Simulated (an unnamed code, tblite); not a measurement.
# 1T (CdI2-type) ZrS2, band gap

Reference value: 1.7 eV (measured, temperature not stated, no zero-point or thermal correction, fundamental, indirect, our sources range from 1.68 to 1.78; as tabulated in Rybak et al. (2022), arXiv:2210.12074).

```
level (code)              value (eV)  cell (Å³/atom)  difference (eV)
-------------------  ---------------  --------------  ---------------
GFN2-xTB (tblite)               0.13           24.18            -1.57
PBE (unnamed code)                    1.13           26.42            -0.57
PBEsol+SOC (unnamed code)  0.78 (indirect)           22.50            -0.92
PBE-D3(BJ) (unnamed code)             0.66           21.81            -1.04
r²SCAN (unnamed code)                 1.16           22.50            -0.54
HSE06+SOC (unnamed code)   1.64 (indirect)           22.50            -0.06
PBE0 (unnamed code)                   2.32           22.50            +0.62
```

Leaving aside GFN2-xTB (doubt noted below): Closest of the ranked levels: HSE06+SOC (-0.06 eV). Farthest off among them: PBE-D3(BJ) (-1.04 eV). Of the ranked levels only HSE06+SOC lands within 0.3 eV.

Density-functional gaps are differences of (generalised) Kohn–Sham levels of a static lattice; semilocal ones lie below quasiparticle gaps as a rule. Measured gaps hold zero-point and thermal shifts unless a correction is named. Levels without +SOC have no spin–orbit coupling; where heavier elements are present it shifts gaps, mostly down, and can invert bands.  GFN2-xTB: the cell has another shape than the first-principles one, perhaps another minimum in the same group. GFN2-xTB, PBE-D3(BJ): the gap is read on the k mesh or supercell of the run alone and can be too large. GFN2-xTB: the method was fitted mainly to molecules. PBE: for a layered or molecular solid the relaxed cell lies over 5 % above the published volume, where the minimum can be shallow. PBE: the cell comes from a level without a dispersion term, which matters for the spacing of layers, chains or molecules. Values are at the measured cell (atoms relaxed with PBEsol); GFN2-xTB at the level's own relaxed cell; PBE at the level's own relaxed cell; PBE-D3(BJ) at the level's own equilibrium cell. Cutoffs and k meshes differ between the levels. The unnamed code's density-functional and Hartree–Fock values are scalar-relativistic unless marked +SOC, with PAW data made under PBE.

Differences are worked out from the printed values.

The unnamed code is an electronic-structure program.
